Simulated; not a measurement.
# Si2N+ (triplet): correlated methods under varied settings

What do other methods and options give for Si2N+ (triplet) at this geometry, and how long do they take?

Method: the settings change from run to run; program: unnamed code, Gaussian basis.

40 further runs of the same task are left out: 6 for a known fault of the program, 15 that didn't finish, 19 set aside as unsound or not needed.

**1. What is computed**

The geometry is a PBE0/def2-TZVP stationary point (not a proven minimum) of the parent state, kept for this charge and spin.

3 atoms, charge 1, spin multiplicity 3.

Atoms are counted from 1 here; the program's logs count them from 0.

Bond lengths: Si1–N2 1.661 Å, N2–Si3 1.597 Å. Angles: Si1–N2–Si3 180.0°.

**2. HF/cc-pVDZ**

Input file in.yaml:

```yaml
crystal:
  periodic: [false, false, false]
  atoms:
    - {symbol: Si, position_ang: [0.000000, 0.000000, 1.639800]}
    - {symbol: N, position_ang: [0.000000, 0.000000, -0.021300]}
    - {symbol: Si, position_ang: [0.000000, 0.000000, -1.618500]}
basis:
  gaussian: {orbitals: cc-pVDZ}
total_charge: 1
magnetization: {spin_polarized: true, initial_magnetization: 2}
hamiltonian: {xc: hf}
output: {forces: true, orbitals: {seedname: orbitals}}
```

On the command line:

```
$ dft run in.yaml --threads 1 --pin off --events-out ev --progress --plain --max-ram 2393MiB
```

The program printed:

```text
Functional definition: HF
  name "HF"
  cite "Fock, Z. Phys. 61, 126 (1930) doi:10.1007/BF01340294"
  parent pbe
  exchange = exact_x
  correlation = 0
506 factors; integrals over basis functions are off by at most 6.9e-4 eV
mean field evaluation 1: about -17185.3351 eV, gradient 4.6e1 eV
mean field evaluation 2: about -17185.3413 eV, gradient 4.6e1 eV
mean field evaluation 4: about -17195.1733 eV, gradient 3.7e0 eV
mean field evaluation 8: about -17195.4184 eV, gradient 4.5e-1 eV
mean field evaluation 16: about -17196.2693 eV, gradient 1.9e-2 eV
mean field evaluation 32: about -17196.0970 eV, gradient 1.4e0 eV
mean field evaluation 64: about -17191.7476 eV, gradient 9.5e0 eV
mean field evaluation 96: about -17193.7561 eV, gradient 7.6e0 eV
mean field evaluation 128: about -17193.1356 eV, gradient 1.3e1 eV
mean field evaluation 160: about -17189.2609 eV, gradient 3.2e0 eV
mean field evaluation 192: about -17195.4267 eV, gradient 4.8e-1 eV
mean field evaluation 224: about -17195.6696 eV, gradient 4.2e0 eV
mean field -17196.26851951 eV, -631.9512120426 hartree, gradient 1.6e-5 eV, S^2 2.014472; 8 other end points of the search recorded, 0 dependent functions left out
the calculation of the forces begins
reference -17196.26851951 eV, -631.9512120426 hartree; 18, 16 occupied and 32, 34 virtual orbitals, 506 factors
Total energy: -17196.26851951 eV, -631.9512120426 hartree
Atom 0 at     0.000000     0.000000     1.639800 Å, force    -0.000000     0.000000    -1.107257 eV/Å
Atom 1 at     0.000000     0.000000    -0.021300 Å, force    -0.000000     0.000000     1.399290 eV/Å
Atom 2 at     0.000000     0.000000    -1.618500 Å, force     0.000000     0.000000    -0.292033 eV/Å
Dipole moment:    -0.000000     0.000000     0.406043 e Å
```

Wall time 1.7 s (1 thread of Intel Xeon 6975P-C, shared host).

From the report: ⟨S²⟩ of the determinant 2.014 (pure triplet: 2.00).

**3. MP2 on ROHF/STO-3G**

Input file in.yaml:

```yaml
crystal:
  periodic: [false, false, false]
  atoms:
    - {symbol: Si, position_ang: [0.000000, 0.000000, 1.639800]}
    - {symbol: N, position_ang: [0.000000, 0.000000, -0.021300]}
    - {symbol: Si, position_ang: [0.000000, 0.000000, -1.618500]}
basis:
  gaussian: {orbitals: STO-3G, fitting: {mean_field: def2-universal-jkfit}}
total_charge: 1
magnetization: {spin_polarized: false, initial_magnetization: 2}
correlation: {method: mp2, electrons: outside_noble_gas}
```

Launched as before.

The program printed:

```text
Functional definition: HF
  name "HF"
  cite "Fock, Z. Phys. 61, 126 (1930) doi:10.1007/BF01340294"
  parent pbe
  exchange = exact_x
  correlation = 0
333 factors; integrals over basis functions are off by at most 7.5e-3 eV
mean field evaluation 1: about -16990.2279 eV, gradient 4.0e1 eV
mean field evaluation 2: about -16987.2428 eV, gradient 5.6e1 eV
mean field evaluation 4: about -16997.0117 eV, gradient 1.5e0 eV
mean field evaluation 8: about -16996.9979 eV, gradient 2.8e-1 eV
mean field evaluation 16: about -16998.1124 eV, gradient 2.2e0 eV
mean field evaluation 32: about -16997.9996 eV, gradient 9.6e-1 eV
mean field evaluation 64: about -16997.7086 eV, gradient 1.2e0 eV
mean field evaluation 96: about -16997.3901 eV, gradient 4.5e0 eV
mean field evaluation 128: about -16997.9459 eV, gradient 1.8e0 eV
mean field evaluation 160: about -16987.2432 eV, gradient 5.6e1 eV
mean field -16998.14521008 eV, -624.6703147138 hartree, gradient 2.6e-6 eV, S^2 2.000000; 19 other end points of the search recorded, 0 dependent functions left out
mean field evaluation 192: about -16997.8230 eV, gradient 6.3e-2 eV
mean field evaluation 224: about -16996.3295 eV, gradient 4.8e0 eV
mean field evaluation 256: about -16992.9003 eV, gradient 1.1e0 eV
mean field evaluation 288: about -16998.1885 eV, gradient 7.9e-2 eV
11 core orbitals not correlated: weight in the atoms' cores, before any rotation towards them, 1.000 or more for the frozen orbitals, at most 0.000 for the correlated occupied ones
reference -16998.14521008 eV, -624.6703147138 hartree; 7, 5 occupied and 5, 7 virtual orbitals, 333 factors
second order -2.48045288 eV of doubles, -0.02024621 eV of singles
Total energy: -17000.64590916 eV, -624.7622137100 hartree
```

Wall time 3.3 s (1 thread of Intel Xeon 6975P-C, shared host).

**4. CASSCF(8,5)/6-31G**

Input file in.yaml:

```yaml
crystal:
  periodic: [false, false, false]
  atoms:
    - {symbol: Si, position_ang: [0.000000, 0.000000, 1.639800]}
    - {symbol: N, position_ang: [0.000000, 0.000000, -0.021300]}
    - {symbol: Si, position_ang: [0.000000, 0.000000, -1.618500]}
basis:
  gaussian: {orbitals: 6-31G}
total_charge: 1
magnetization: {spin_polarized: false, initial_magnetization: 2}
correlation: {active_space: {window: {electrons: 8, orbitals: 5}}}
scf: {lower_state_search: light}
output: {forces: true}
```

Same command.

The program printed:

```text
Functional definition: HF
  name "HF"
  cite "Fock, Z. Phys. 61, 126 (1930) doi:10.1007/BF01340294"
  parent pbe
  exchange = exact_x
  correlation = 0
412 factors; integrals over basis functions are off by at most 8.6e-5 eV
mean field evaluation 1: about -17183.0653 eV, gradient 6.1e1 eV
mean field evaluation 2: about -17183.0726 eV, gradient 6.1e1 eV
mean field evaluation 4: about -17192.3641 eV, gradient 5.7e0 eV
mean field evaluation 8: about -17192.4952 eV, gradient 5.6e-1 eV
mean field evaluation 16: about -17193.4631 eV, gradient 1.8e-5 eV
mean field evaluation 32: about -17192.7485 eV, gradient 1.1e-1 eV
mean field evaluation 64: about -17192.7506 eV, gradient 2.8e-1 eV
mean field evaluation 96: about -17186.6811 eV, gradient 6.0e0 eV
mean field evaluation 128: about -17192.5115 eV, gradient 7.8e-1 eV
mean field -17193.46312149 eV, -631.8481155669 hartree, gradient 2.0e-6 eV, S^2 2.000000; 10 other end points of the search recorded, 0 dependent functions left out
reference -17193.46312149 eV, -631.8481155669 hartree; 18, 16 occupied and 17, 19 virtual orbitals, 412 factors
state -17193.48055928 eV, -631.8487563940 hartree
the calculation of the forces begins
Total energy: -17193.48055928 eV, -631.8487563940 hartree
Atom 0 at     0.000000     0.000000     1.639800 Å, force     0.000000     0.000000    -0.050264 eV/Å
Atom 1 at     0.000000     0.000000    -0.021300 Å, force     0.000000    -0.000000     1.396645 eV/Å
Atom 2 at     0.000000     0.000000    -1.618500 Å, force    -0.000000     0.000000    -1.346381 eV/Å
Dipole moment:     0.000000    -0.000000     0.498091 e Å
```

Wall time 3.9 s (1 thread of Intel Xeon 6975P-C, shared host).

From the report: 25 determinants; active occupations 2.00, 2.00, 2.00, 1.00, 1.00.

**5. BCCD on UHF/6-31G***

Input file in.yaml:

```yaml
crystal:
  periodic: [false, false, false]
  atoms:
    - {symbol: Si, position_ang: [0.000000, 0.000000, 1.639800]}
    - {symbol: N, position_ang: [0.000000, 0.000000, -0.021300]}
    - {symbol: Si, position_ang: [0.000000, 0.000000, -1.618500]}
basis:
  gaussian: {orbitals: "6-31G*"}
total_charge: 1
magnetization: {spin_polarized: true, initial_magnetization: 2}
correlation: {method: bccd, electrons: valence}
scf: {lower_state_search: off}
output: {forces: true}
```

Same command.

The program printed:

```text
Functional definition: HF
  name "HF"
  cite "Fock, Z. Phys. 61, 126 (1930) doi:10.1007/BF01340294"
  parent pbe
  exchange = exact_x
  correlation = 0
these checks for a lower state are left out or cut short: starts, cluster_reference, orbital_swaps, neighbouring_geometries, increment
471 factors; integrals over basis functions are off by at most 1.1e-3 eV
mean field evaluation 1: about -17184.3552 eV, gradient 4.7e1 eV
mean field evaluation 2: about -17184.3968 eV, gradient 4.7e1 eV
mean field evaluation 4: about -17194.3855 eV, gradient 4.0e0 eV
mean field evaluation 8: about -17194.6357 eV, gradient 4.7e-1 eV
mean field evaluation 16: about -17195.5050 eV, gradient 3.4e-1 eV
mean field -17195.51123702 eV, -631.9233824244 hartree, gradient 2.0e-6 eV, S^2 2.015510; 0 other end points of the search recorded, 0 dependent functions left out
11 core orbitals not correlated: weight in the atoms' cores, before any rotation towards them, 1.000 or more for the frozen orbitals, at most 0.000 for the correlated occupied ones
reference -17195.51123702 eV, -631.9233824244 hartree; 7, 5 occupied and 35, 37 virtual orbitals, 471 factors
second order -7.26219272 eV of doubles, -0.00000000 eV of singles
cycle   1  -7.34040865 eV  change   -7.8e-2 eV  update   1.2e-1
cycle   2  -7.66486625 eV  change   -3.2e-1 eV  update   4.8e-2
cycle   3  -7.79802516 eV  change   -1.3e-1 eV  update   3.9e-2
cycle   4  -7.80829162 eV  change   -1.0e-2 eV  update   2.5e-2
cycle   5  -7.83519220 eV  change   -2.7e-2 eV  update   2.0e-2
cycle   6  -7.85796020 eV  change   -2.3e-2 eV  update   1.5e-2
cycle   7  -7.86003589 eV  change   -2.1e-3 eV  update   1.1e-2
cycle   8  -7.87738907 eV  change   -1.7e-2 eV  update   7.6e-3
cycle   9  -7.87362523 eV  change    3.8e-3 eV  update   6.8e-3
cycle  10  -7.85925002 eV  change    1.4e-2 eV  update   5.9e-3
cycle  11  -7.85526948 eV  change    4.0e-3 eV  update   2.8e-3
cycle  12  -7.84965505 eV  change    5.6e-3 eV  update   1.7e-3
cycle  13  -7.84579429 eV  change    3.9e-3 eV  update   6.8e-4
cycle  14  -7.84693601 eV  change   -1.1e-3 eV  update   2.4e-4
cycle  15  -7.84692129 eV  change    1.5e-5 eV  update   1.2e-4
cycle  16  -7.84702360 eV  change   -1.0e-4 eV  update   5.8e-5
cycle  17  -7.84685635 eV  change    1.7e-4 eV  update   3.2e-5
cycle  18  -7.84685808 eV  change   -1.7e-6 eV  update   1.9e-5
cycle  19  -7.84689370 eV  change   -3.6e-5 eV  update   1.0e-5
cycle  20  -7.84687918 eV  change    1.5e-5 eV  update   5.3e-6
cycle  21  -7.84687818 eV  change    1.0e-6 eV  update   3.3e-6
cycle  22  -7.84688079 eV  change   -2.6e-6 eV  update   2.5e-6
cycle  23  -7.84688250 eV  change   -1.7e-6 eV  update   1.7e-6
cycle  24  -7.84688265 eV  change   -1.5e-7 eV  update   1.1e-6
cycle  25  -7.84688205 eV  change    6.0e-7 eV  update   6.1e-7
the calculation of the forces begins
Total energy: -17203.35811907 eV, -632.2117500207 hartree
Atom 0 at     0.000000     0.000000     1.639800 Å, force     0.000000    -0.000000    -0.462897 eV/Å
Atom 1 at     0.000000     0.000000    -0.021300 Å, force     0.000000    -0.000000     1.431064 eV/Å
Atom 2 at     0.000000     0.000000    -1.618500 Å, force     0.000000     0.000000    -0.968167 eV/Å
Dipole moment:    -0.000000     0.000000     0.224283 e Å
Checks for a lower state left out: starts, cluster_reference, orbital_swaps, neighbouring_geometries, increment
```

It took 4 s on 1 thread of Intel Xeon 6975P-C, shared host.

From the report: ⟨S²⟩ of the determinant 2.016 (pure triplet: 2.00); correlation -7.8469 eV; largest double amplitude 0.17.

**6. MRCISD+Q(12,7)/STO-3G**

Input file in.yaml:

```yaml
crystal:
  periodic: [false, false, false]
  atoms:
    - {symbol: Si, position_ang: [0.000000, 0.000000, 1.639800]}
    - {symbol: N, position_ang: [0.000000, 0.000000, -0.021300]}
    - {symbol: Si, position_ang: [0.000000, 0.000000, -1.618500]}
basis:
  gaussian: {orbitals: STO-3G, fitting: {mean_field: def2-universal-jkfit}}
total_charge: 1
magnetization: {spin_polarized: false, initial_magnetization: 2}
correlation: {method: fic_mrcisd_q, electrons: outside_noble_gas, active_space: {window: {electrons: 12, orbitals: 7}}}
```

The command is unchanged.

The program printed:

```text
Functional definition: HF
  name "HF"
  cite "Fock, Z. Phys. 61, 126 (1930) doi:10.1007/BF01340294"
  parent pbe
  exchange = exact_x
  correlation = 0
333 factors; integrals over basis functions are off by at most 7.5e-3 eV
mean field evaluation 1: about -16990.2279 eV, gradient 4.0e1 eV
mean field evaluation 2: about -16987.2428 eV, gradient 5.6e1 eV
mean field evaluation 4: about -16997.0117 eV, gradient 1.5e0 eV
mean field evaluation 8: about -16996.9979 eV, gradient 2.8e-1 eV
mean field evaluation 16: about -16998.1124 eV, gradient 2.2e0 eV
mean field evaluation 32: about -16997.9996 eV, gradient 9.6e-1 eV
mean field evaluation 64: about -16997.7086 eV, gradient 1.2e0 eV
mean field evaluation 96: about -16997.3901 eV, gradient 4.5e0 eV
mean field evaluation 128: about -16997.9459 eV, gradient 1.8e0 eV
mean field evaluation 160: about -16987.2432 eV, gradient 5.6e1 eV
mean field -16998.14521008 eV, -624.6703147138 hartree, gradient 2.6e-6 eV, S^2 2.000000; 19 other end points of the search recorded, 0 dependent functions left out
reference -16998.14521008 eV, -624.6703147138 hartree; 18, 16 occupied and 5, 7 virtual orbitals, 333 factors
state -16998.15459524 eV, -624.6706596120 hartree
contracted CI cycle   1: correlation 0.00000000 eV, 0.0000000000 hartree, residual 1.08e1 eV
contracted CI cycle   2: correlation -2.74705146 eV, -0.1009522792 hartree, residual 2.73e0 eV
contracted CI cycle   3: correlation -3.00767378 eV, -0.1105299726 hartree, residual 9.94e-1 eV
contracted CI cycle   4: correlation -3.04515443 eV, -0.1119073613 hartree, residual 3.69e-1 eV
contracted CI cycle   5: correlation -3.05158834 eV, -0.1121438029 hartree, residual 1.71e-1 eV
contracted CI cycle   6: correlation -3.05289453 eV, -0.1121918046 hartree, residual 7.52e-2 eV
contracted CI cycle   7: correlation -3.05311174 eV, -0.1121997869 hartree, residual 2.71e-2 eV
contracted CI cycle   8: correlation -3.05313928 eV, -0.1122007991 hartree, residual 1.13e-2 eV
contracted CI cycle   9: correlation -3.05314351 eV, -0.1122009546 hartree, residual 3.66e-3 eV
contracted CI cycle  10: correlation -3.05314402 eV, -0.1122009731 hartree, residual 1.45e-3 eV
state -16998.15459524 eV, -624.6706596120 hartree; corrected -17001.56905365 eV, -624.7961386442 hartree
state -16997.79137859 eV, -624.6573116463 hartree
contracted CI cycle   1: correlation 0.00000000 eV, 0.0000000000 hartree, residual 1.29e1 eV
contracted CI cycle   2: correlation -3.45309721 eV, -0.1268989820 hartree, residual 3.37e0 eV
contracted CI cycle   3: correlation -3.85661563 eV, -0.1417280104 hartree, residual 1.14e0 eV
contracted CI cycle   4: correlation -3.89972206 eV, -0.1433121424 hartree, residual 5.20e-1 eV
contracted CI cycle   5: correlation -3.90917732 eV, -0.1436596167 hartree, residual 2.32e-1 eV
contracted CI cycle   6: correlation -3.91137445 eV, -0.1437403599 hartree, residual 8.58e-2 eV
contracted CI cycle   7: correlation -3.91162995 eV, -0.1437497494 hartree, residual 3.27e-2 eV
contracted CI cycle   8: correlation -3.91166260 eV, -0.1437509492 hartree, residual 1.09e-2 eV
contracted CI cycle   9: correlation -3.91166615 eV, -0.1437510797 hartree, residual 4.02e-3 eV
contracted CI cycle  10: correlation -3.91166666 eV, -0.1437510983 hartree, residual 1.18e-3 eV
contracted CI cycle  11: correlation -3.91166670 eV, -0.1437511000 hartree, residual 4.08e-4 eV
state -16997.79137859 eV, -624.6573116463 hartree; corrected -17002.27649975 eV, -624.8221368088 hartree
state -16997.79137859 eV, -624.6573116463 hartree; corrected -17002.27649975 eV, -624.8221368088 hartree
state -16997.57082002 eV, -624.6492062683 hartree
contracted CI cycle   1: correlation 0.00000000 eV, 0.0000000000 hartree, residual 1.30e1 eV
contracted CI cycle   2: correlation -3.55352431 eV, -0.1305896098 hartree, residual 3.43e0 eV
contracted CI cycle   3: correlation -3.98149655 eV, -0.1463172996 hartree, residual 1.24e0 eV
contracted CI cycle   4: correlation -4.03474861 eV, -0.1482742766 hartree, residual 5.96e-1 eV
contracted CI cycle   5: correlation -4.04775075 eV, -0.1487520963 hartree, residual 2.75e-1 eV
contracted CI cycle   6: correlation -4.05077469 eV, -0.1488632242 hartree, residual 9.97e-2 eV
contracted CI cycle   7: correlation -4.05111317 eV, -0.1488756630 hartree, residual 3.73e-2 eV
contracted CI cycle   8: correlation -4.05115525 eV, -0.1488772095 hartree, residual 1.23e-2 eV
contracted CI cycle   9: correlation -4.05115979 eV, -0.1488773765 hartree, residual 4.66e-3 eV
contracted CI cycle  10: correlation -4.05116048 eV, -0.1488774016 hartree, residual 1.43e-3 eV
contracted CI cycle  11: correlation -4.05116055 eV, -0.1488774042 hartree, residual 5.50e-4 eV
contracted CI cycle  12: correlation -4.05116056 eV, -0.1488774045 hartree, residual 2.35e-4 eV
state -16997.57082002 eV, -624.6492062683 hartree; corrected -17002.28867374 eV, -624.8225841949 hartree
state -16997.57082002 eV, -624.6492062683 hartree; corrected -17002.28867374 eV, -624.8225841949 hartree
the orbitals are reached from a further start. From the first start the search ends at -16998.15459520 eV, -624.6706596108 hartree
WARN: the results are in doubt because another end's mean lies 0.584 eV lower, and its corrected mean 0.720 eV higher
Total energy: -17002.28867374 eV, -624.8225841949 hartree
In doubt: another end's mean lies 0.584 eV lower, and its corrected mean 0.720 eV higher
```

Run time: 3.5 s. Hardware: 1 thread of Intel Xeon 6975P-C, shared host.

From the report: 16 determinants; active occupations 2.00, 2.00, 2.00, 2.00, 2.00, 1.00, 1.00. The program marks this result as in doubt; its last lines say why.

**7. CASCI(4,5)/6-31G**

Input file in.yaml:

```yaml
crystal:
  periodic: [false, false, false]
  atoms:
    - {symbol: Si, position_ang: [0.000000, 0.000000, 1.639800]}
    - {symbol: N, position_ang: [0.000000, 0.000000, -0.021300]}
    - {symbol: Si, position_ang: [0.000000, 0.000000, -1.618500]}
basis:
  gaussian: {orbitals: 6-31G}
total_charge: 1
magnetization: {spin_polarized: false, initial_magnetization: 2}
correlation: {active_space: {window: {electrons: 4, orbitals: 5}, fixed_orbitals: true}}
accuracy: high
output: {forces: true}
```

Launched as before.

The program printed:

```text
Functional definition: HF
  name "HF"
  cite "Fock, Z. Phys. 61, 126 (1930) doi:10.1007/BF01340294"
  parent pbe
  exchange = exact_x
  correlation = 0
747 factors; integrals over basis functions are off by at most 3.8e-9 eV
mean field evaluation 1: about -17183.0644 eV, gradient 6.1e1 eV
mean field evaluation 2: about -17183.0731 eV, gradient 6.1e1 eV
mean field evaluation 4: about -17192.3645 eV, gradient 5.7e0 eV
mean field evaluation 8: about -17192.4957 eV, gradient 5.6e-1 eV
mean field evaluation 16: about -17193.4633 eV, gradient 2.3e-5 eV
mean field evaluation 32: about -17193.3875 eV, gradient 2.5e-8 eV
mean field evaluation 64: about -17192.5798 eV, gradient 2.6e-8 eV
mean field evaluation 96: about -17193.3825 eV, gradient 3.3e-1 eV
mean field evaluation 128: about -17193.4618 eV, gradient 2.2e-1 eV
mean field evaluation 160: about -17192.4808 eV, gradient 1.3e-8 eV
mean field -17193.46334178 eV, -631.8481236625 hartree, gradient 1.4e-8 eV, S^2 2.000000; 10 other end points of the search recorded, 0 dependent functions left out
reference -17193.46334178 eV, -631.8481236625 hartree; 18, 16 occupied and 17, 19 virtual orbitals, 747 factors
state -17193.66186731 eV, -631.8554193412 hartree
the calculation of the forces begins
Total energy: -17193.66186731 eV, -631.8554193412 hartree
Atom 0 at     0.000000     0.000000     1.639800 Å, force     0.000000     0.000000    -0.141932 eV/Å
Atom 1 at     0.000000     0.000000    -0.021300 Å, force    -0.000000    -0.000000     1.734616 eV/Å
Atom 2 at     0.000000     0.000000    -1.618500 Å, force     0.000000     0.000000    -1.592684 eV/Å
Dipole moment:    -0.000000    -0.000000     0.449708 e Å
```

Wall time 1.6 s (1 thread of Intel Xeon 6975P-C, shared host).

From the report: 24 determinants; active occupations 1.95, 1.03, 0.97, 0.05, 0.00.

**8. CISD/6-31G***

Input file in.yaml:

```yaml
crystal:
  periodic: [false, false, false]
  atoms:
    - {symbol: Si, position_ang: [0.000000, 0.000000, 1.639800]}
    - {symbol: N, position_ang: [0.000000, 0.000000, -0.021300]}
    - {symbol: Si, position_ang: [0.000000, 0.000000, -1.618500]}
basis:
  gaussian: {orbitals: "6-31G*"}
total_charge: 1
magnetization: {spin_polarized: false, initial_magnetization: 2}
correlation: {active_space: {ras: {orbitals: [5, 2, 35], electrons: 12, max_holes: 2, max_particles: 2}, fixed_orbitals: true}}
output: {forces: true}
```

Launched as before.

The program printed:

```text
Functional definition: HF
  name "HF"
  cite "Fock, Z. Phys. 61, 126 (1930) doi:10.1007/BF01340294"
  parent pbe
  exchange = exact_x
  correlation = 0
471 factors; integrals over basis functions are off by at most 1.1e-3 eV
mean field evaluation 1: about -17184.4721 eV, gradient 6.4e1 eV
mean field evaluation 2: about -17184.5127 eV, gradient 6.4e1 eV
mean field evaluation 4: about -17194.0548 eV, gradient 6.7e0 eV
mean field evaluation 8: about -17194.2326 eV, gradient 1.2e0 eV
mean field evaluation 16: about -17195.4332 eV, gradient 5.8e-1 eV
mean field evaluation 32: about -17194.7503 eV, gradient 1.3e-2 eV
mean field evaluation 64: about -17194.7503 eV, gradient 1.8e-5 eV
mean field evaluation 96: about -17195.3648 eV, gradient 2.9e-1 eV
mean field evaluation 128: about -17185.4863 eV, gradient 1.3e1 eV
mean field evaluation 160: about -17193.5569 eV, gradient 9.1e0 eV
mean field evaluation 192: about -17194.2192 eV, gradient 5.3e-3 eV
mean field -17195.44294480 eV, -631.9208727317 hartree, gradient 3.1e-6 eV, S^2 2.000000; 9 other end points of the search recorded, 0 dependent functions left out
reference -17195.44294480 eV, -631.9208727317 hartree; 18, 16 occupied and 35, 37 virtual orbitals, 471 factors
state -17202.56020162 eV, -632.1824270954 hartree
the calculation of the forces begins
Total energy: -17202.56020162 eV, -632.1824270954 hartree
Atom 0 at     0.000000     0.000000     1.639800 Å, force     0.000000    -0.000000    -0.919670 eV/Å
Atom 1 at     0.000000     0.000000    -0.021300 Å, force    -0.000000     0.000000     1.370122 eV/Å
Atom 2 at     0.000000     0.000000    -1.618500 Å, force     0.000000    -0.000000    -0.450452 eV/Å
Dipole moment:    -0.000000     0.000000     0.360965 e Å
```

Run time: 7 s. Hardware: 1 thread of Intel Xeon 6975P-C, shared host.

From the report: 71,058 determinants.

(Continued in part 2 of 2.)
